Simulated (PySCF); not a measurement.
## Reproducing measurements on 3-methyl-1,2-butadiene

**Measured values to compare with.**

From NIST CCCBDB Release 22 (SRD 101), experimental dipoles, for the gas: dipole moment 0.549 D.

The results are set against them at the end.

3-methyl-1,2-butadiene, C₅H₈.
SMILES with atom numbers: `[CH2:1]=[C:2]=[C:3]([CH3:4])[CH3:5]` (hydrogens: H6, H7 on C1; H8, H9, H10 on C4; H11, H12, H13 on C5)

Structure used (GFN2-xTB), in Å, numbered top down from 1:
```
atom  x, y, z in Å
C1     2.3240    0.4274    0.4005
C2     1.0689    0.1934    0.1817
C3    -0.1917   -0.0367   -0.0354
C4    -1.0655    0.9360   -0.7791
C5    -0.8701   -1.2919    0.4412
H6     2.6613    0.9428    1.2873
H7     3.0926    0.1181   -0.2917
H8    -0.5004    1.8124   -1.0852
H9    -1.8930    1.2538   -0.1448
H10   -1.4838    0.4594   -1.6655
H11   -1.6916   -1.0393    1.1118
H12   -0.1719   -1.9370    0.9685
H13   -1.2831   -1.8380   -0.4071
```

The PySCF runs (gas phase, on this GFN2-xTB geometry; no spin–orbit coupling):

```json
{"level": "PBE0/def2-SVPD", "job": "8 singlets by full TDDFT, 3 Tamm–Dancoff triplets, polarisability", "basis functions": "164", "wall time": "20 s"}
```

Hardware: one thread, x86-64 server, on a shared host.

Results beside the measurements:

**Dipole moment.** Measured: 0.549 D (NIST CCCBDB Release 22 (SRD 101), experimental dipoles).

```csv
level,computed (D),computed − measured (D),% (from the printed values)
PBE0/def2-SVPD,0.600,+0.051,+9
```

The computed dipoles belong to one fixed geometry; measured ones are averaged over vibrations unless marked μe. Magnitudes are compared, not signs.

The geometry is computed, not the measured one. Where a level misses, the cause wasn't examined.
